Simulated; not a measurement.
How far a parabola holds: energy against volume of rock-salt CaTe

Rock-salt CaTe was calculated with r²SCAN (PAW). Settings: plane-wave cutoff 560 eV, 10×10×10 k mesh, Fermi–Dirac smearing 0.01 eV, scalar-relativistic PAW data made under PBE. The cell has no free parameter but its volume, all volumes share cutoff and mesh, and the runs aren't spin-polarised. Energies are free energies at the run's smearing, counted from the lowest row; static lattice.

| V (Å³/atom) | E (meV/atom) |
|---|---|
| 30.513 | ? |
| 31.162 | 6.97 |
| 31.812 | 1.69 |
| 32.461 | 0.00 |
| 33.110 | 1.56 |
| 33.759 | 6.05 |

**Question.** Using a parabola, estimate the missing E at V = 30.513 from the other rows, showing the fit.

**Answer.** With u = V - 32.5, the rows have u = -1.3380, -0.6880, -0.0390, 0.6100, 1.2590. Least squares gives E = -0.007 + 0.0008·u + 3.8614·u². Residuals (row less fit): 0.065, -0.130, 0.001, 0.130, -0.065; standard error 0.145 (degrees of freedom: 2). The fitted curve has its minimum at V = 32.5, where E = -0.01. Its curvature is d²E/dV² = 2 × 3.8614 meV/Å⁶, so B = V0·d²E/dV² × 0.1602 = 40.2 GPa. At the withheld row, u = -1.9870, so E = -0.007 + 0.0008 × (-1.9870) + 3.8614 × (-1.9870)² = 15.237 meV/atom. The calculation gives 16.23 meV/atom, 0.993 meV/atom above the prediction (6.1 % of the range of E in the table). The row lies outside the fitted rows, so this is an extrapolation. From the scatter of the fitted rows alone, a prediction at this place has a standard error of 0.344 meV/atom, so the miss is 2.9 times that.

The residuals are curvature that a parabola lacks, not noise. A solid that stiffens under compression and softens on expansion lies above the parabola at the compressed end and under it at the expanded end, as this row does. A third-order Birch-Murnaghan fit to the whole scan has B0 = 40.0 GPa. Only scans are tabulated whose curvature falls smoothly with volume, and where the parabola meets the shown rows within 5 % of their range and misses the end by 0.1 meV or more.

Measured, for comparison: bulk modulus 41.8 GPa (temperature not stated, not corrected to a static lattice; as tabulated in Roshan et al. (2021), arXiv:2110.13857). Computed less measured: bulk modulus -4.3 % (against room or unstated temperature, where such soft solids are markedly softer).

Spin–orbit coupling is not included.

The program is an electronic-structure code.
